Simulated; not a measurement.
**BSi (doublet): one geometry, many settings at distance Si1–B2 = 1.542 Å**

Aim: run BSi (doublet) at one geometry under a spread of methods and options, and see what each costs and gives.

The runs use an electronic-structure code, Gaussian basis; the settings change from run to run.

26 further runs of the same task are left out: 5 for a known fault of the program, 17 that didn't finish, 4 set aside as unsound or not needed.

## 1. The geometry

The geometry derives from a PBE0/def2-TZVP stationary point (not a proven minimum). One bond is set to the value named and the two fragments are kept rigid.

2 atoms, charge 0, spin multiplicity 2.

Atoms are counted from 1 here; the program's logs count them from 0.

Bond lengths: Si1–B2 1.542 Å.

## 2. CCSD(T) on UHF/cc-pVDZ

in.yaml reads:

```yaml
crystal:
  periodic: [false, false, false]
  atoms:
    - {symbol: Si, position_ang: [0.000000, 0.000000, 0.000000]}
    - {symbol: B, position_ang: [0.000000, 0.000000, 1.542000]}
basis:
  gaussian: {orbitals: cc-pVDZ}
magnetization: {spin_polarized: true, initial_magnetization: 1}
correlation: {method: ccsd_t, electrons: all}
```

Started as:

```console
$ dft run in.yaml --threads 1 --pin off --events-out ev --progress --plain --max-ram 2393MiB
```

What it wrote:

```text
Functional definition: HF
  name "HF"
  cite "Fock, Z. Phys. 61, 126 (1930) doi:10.1007/BF01340294"
  parent pbe
  exchange = exact_x
  correlation = 0
318 factors; integrals over basis functions are off by at most 1.2e-3 eV
mean field evaluation 1: about -8525.4638 eV, gradient 4.9e0 eV
mean field evaluation 2: about -8525.6321 eV, gradient 4.9e0 eV
mean field evaluation 4: about -8526.0924 eV, gradient 1.2e0 eV
mean field evaluation 8: about -8526.1854 eV, gradient 5.0e-1 eV
mean field evaluation 16: about -8526.6880 eV, gradient 8.8e-4 eV
mean field evaluation 32: about -8526.5804 eV, gradient 2.6e-1 eV
mean field evaluation 64: about -8526.1406 eV, gradient 1.4e-3 eV
mean field evaluation 96: about -8526.9747 eV, gradient 2.0e-3 eV
mean field evaluation 128: about -8526.6880 eV, gradient 2.3e-6 eV
mean field evaluation 160: about -8526.9747 eV, gradient 2.0e-2 eV
mean field evaluation 192: about -8526.5897 eV, gradient 2.0e-1 eV
mean field evaluation 224: about -8526.9464 eV, gradient 7.4e-6 eV
mean field evaluation 256: about -8526.9746 eV, gradient 1.5e-2 eV
mean field evaluation 288: about -8525.6129 eV, gradient 8.2e0 eV
mean field evaluation 320: about -8524.6678 eV, gradient 1.1e1 eV
mean field evaluation 352: about -8526.1361 eV, gradient 3.5e-1 eV
mean field evaluation 384: about -8526.1389 eV, gradient 1.9e-1 eV
mean field evaluation 416: about -8526.9365 eV, gradient 9.4e-3 eV
mean field evaluation 448: about -8526.9365 eV, gradient 5.2e-2 eV
mean field evaluation 480: about -8526.4823 eV, gradient 6.5e-1 eV
mean field evaluation 512: about -8526.5752 eV, gradient 3.5e-1 eV
mean field evaluation 544: about -8525.8374 eV, gradient 3.6e-3 eV
mean field evaluation 576: about -8525.8374 eV, gradient 7.9e-4 eV
mean field evaluation 608: about -8526.8566 eV, gradient 8.7e-1 eV
mean field evaluation 640: about -8525.3523 eV, gradient 1.3e-1 eV
mean field evaluation 672: about -8525.4100 eV, gradient 8.0e-1 eV
mean field evaluation 704: about -8526.4326 eV, gradient 6.2e-1 eV
mean field evaluation 736: about -8523.8326 eV, gradient 3.2e-2 eV
mean field evaluation 768: about -8523.8325 eV, gradient 1.2e-3 eV
mean field evaluation 800: about -8524.2901 eV, gradient 3.9e-1 eV
mean field evaluation 832: about -8526.3953 eV, gradient 9.6e-1 eV
mean field evaluation 864: about -8526.6880 eV, gradient 1.8e-2 eV
mean field evaluation 896: about -8524.0210 eV, gradient 7.7e-1 eV
mean field evaluation 928: about -8524.0336 eV, gradient 1.0e1 eV
mean field evaluation 960: about -8526.1707 eV, gradient 5.0e-1 eV
mean field evaluation 992: about -8526.9365 eV, gradient 3.8e-3 eV
mean field evaluation 1024: about -8525.8374 eV, gradient 8.1e-4 eV
mean field evaluation 1056: about -8525.3575 eV, gradient 7.4e-3 eV
mean field evaluation 1088: about -8521.8302 eV, gradient 9.5e0 eV
mean field evaluation 1120: about -8524.2213 eV, gradient 2.8e-1 eV
mean field evaluation 1152: about -8524.1418 eV, gradient 8.4e-1 eV
mean field evaluation 1184: about -8523.8324 eV, gradient 3.6e-2 eV
mean field evaluation 1216: about -8523.2320 eV, gradient 1.9e0 eV
mean field evaluation 1248: about -8523.4213 eV, gradient 3.8e0 eV
mean field evaluation 1280: about -8523.1371 eV, gradient 1.8e-1 eV
mean field evaluation 1312: about -8526.5190 eV, gradient 4.3e0 eV
mean field evaluation 1344: about -8526.9341 eV, gradient 1.8e-1 eV
mean field evaluation 1376: about -8525.7962 eV, gradient 7.7e-1 eV
mean field evaluation 1408: about -8525.3113 eV, gradient 6.7e-1 eV
mean field evaluation 1440: about -8525.3575 eV, gradient 5.4e-3 eV
mean field evaluation 1472: about -8523.6402 eV, gradient 6.9e0 eV
mean field evaluation 1504: about -8524.3176 eV, gradient 1.8e0 eV
mean field evaluation 1536: about -8523.3366 eV, gradient 6.6e0 eV
mean field evaluation 1568: about -8525.0891 eV, gradient 5.0e0 eV
mean field evaluation 1600: about -8526.2073 eV, gradient 7.8e0 eV
mean field evaluation 1632: about -8526.1406 eV, gradient 2.9e-3 eV
mean field evaluation 1664: about -8526.9365 eV, gradient 2.3e-3 eV
mean field evaluation 1696: about -8526.6866 eV, gradient 1.3e-1 eV
mean field evaluation 1728: about -8526.9356 eV, gradient 1.8e-1 eV
mean field evaluation 1760: about -8525.3574 eV, gradient 1.4e-2 eV
mean field evaluation 1792: about -8523.8325 eV, gradient 6.4e-3 eV
mean field evaluation 1824: about -8524.2077 eV, gradient 2.8e-1 eV
mean field evaluation 1856: about -8522.4651 eV, gradient 7.7e0 eV
mean field evaluation 1888: about -8526.5731 eV, gradient 1.2e0 eV
mean field evaluation 1920: about -8526.3832 eV, gradient 8.9e-1 eV
mean field -8526.97470125 eV, -313.3605404799 hartree, gradient 4.0e-9 eV, S^2 1.777153; 26 other end points of the search recorded, 0 dependent functions left out
determinant -8526.97470125 eV, -313.3605404799 hartree, with singles and doubles -8530.72515572 eV, -313.4983671394 hartree
determinant -8526.97468410 eV, -313.3605398496 hartree, with singles and doubles -8530.72632510 eV, -313.4984101136 hartree
determinant -8526.94637192 eV, -313.3594993964 hartree, with singles and doubles -8530.76688957 eV, -313.4999008302 hartree
determinant -8526.93654391 eV, -313.3591382236 hartree, with singles and doubles -8530.68828550 eV, -313.4970121840 hartree
determinant -8526.83362989 eV, -313.3553562031 hartree, with singles and doubles -8530.99435908 eV, -313.5082601804 hartree
determinant -8526.68803075 eV, -313.3500055333 hartree, with singles and doubles -8530.86976645 eV, -313.5036814859 hartree
determinant -8526.59213983 eV, -313.3464816070 hartree, with singles and doubles -8530.80529431 eV, -313.5013121784 hartree
determinant -8526.54047383 eV, -313.3445829166 hartree, with singles and doubles -8530.87534110 eV, -313.5038863504 hartree
determinant -8526.14060523 eV, -313.3298880167 hartree, with singles and doubles -8531.02985566 eV, -313.5095646559 hartree
determinant -8525.83742053 eV, -313.3187461842 hartree, with singles and doubles -8529.98688155 eV, -313.4712360642 hartree
determinant -8525.35745734 eV, -313.3011078625 hartree, with singles and doubles -8529.25426184 eV, -313.4443127863 hartree
determinant -8524.45236011 eV, -313.2678461526 hartree, with singles and doubles -8528.95871925 eV, -313.4334517966 hartree
determinant -8524.13474951 eV, -313.2561741785 hartree, with singles and doubles -8527.84853224 eV, -313.3926531766 hartree
determinant -8523.83252114 eV, -313.2450674909 hartree, with singles and doubles -8528.01015075 eV, -313.3985925470 hartree
determinant -8526.97470125 eV, -313.3605404799 hartree, with singles and doubles -8530.76594669 eV, -313.4998661800 hartree
determinant -8526.97468410 eV, -313.3605398496 hartree, with singles and doubles -8530.76724304 eV, -313.4999138199 hartree
determinant -8526.94637192 eV, -313.3594993964 hartree, with singles and doubles -8530.98576767 eV, -313.5079444521 hartree
determinant -8526.93654391 eV, -313.3591382236 hartree, with singles and doubles -8530.72179612 eV, -313.4982436766 hartree
determinant -8526.83362989 eV, -313.3553562031 hartree, with singles and doubles -8531.05590084 eV, -313.5105217985 hartree
determinant -8526.68803075 eV, -313.3500055333 hartree, with singles and doubles -8530.95005337 eV, -313.5066319755 hartree
determinant -8526.59213983 eV, -313.3464816070 hartree, with singles and doubles -8530.91411005 eV, -313.5053110832 hartree
determinant -8526.54047383 eV, -313.3445829166 hartree, with singles and doubles -8530.95510225 eV, -313.5068175186 hartree
determinant -8526.14060523 eV, -313.3298880167 hartree, with singles and doubles -8531.03160146 eV, -313.5096288128 hartree
mean field evaluation 1952: about -8526.1406 eV, gradient 4.1e-5 eV
reference -8526.14060523 eV, -313.3298880167 hartree; 10, 9 occupied and 22, 23 virtual orbitals, 318 factors
second order -4.04788694 eV of doubles, -0.00000000 eV of singles
cycle   1  -4.89099326 eV  change    3.0e-6 eV  update   5.1e-6
perturbative correction -0.34947499 eV, -0.0128429691 hartree
Total energy: -8531.38107349 eV, -313.5224716729 hartree
```

It took 17 s on 1 thread of Arm Neoverse V1, shared host.

From the report: ⟨S²⟩ of the determinant 0.781 (pure doublet: 0.75); correlation -5.2405 eV; T1 0.038; largest double amplitude 0.17.

(Continued in part 2 of 2.)
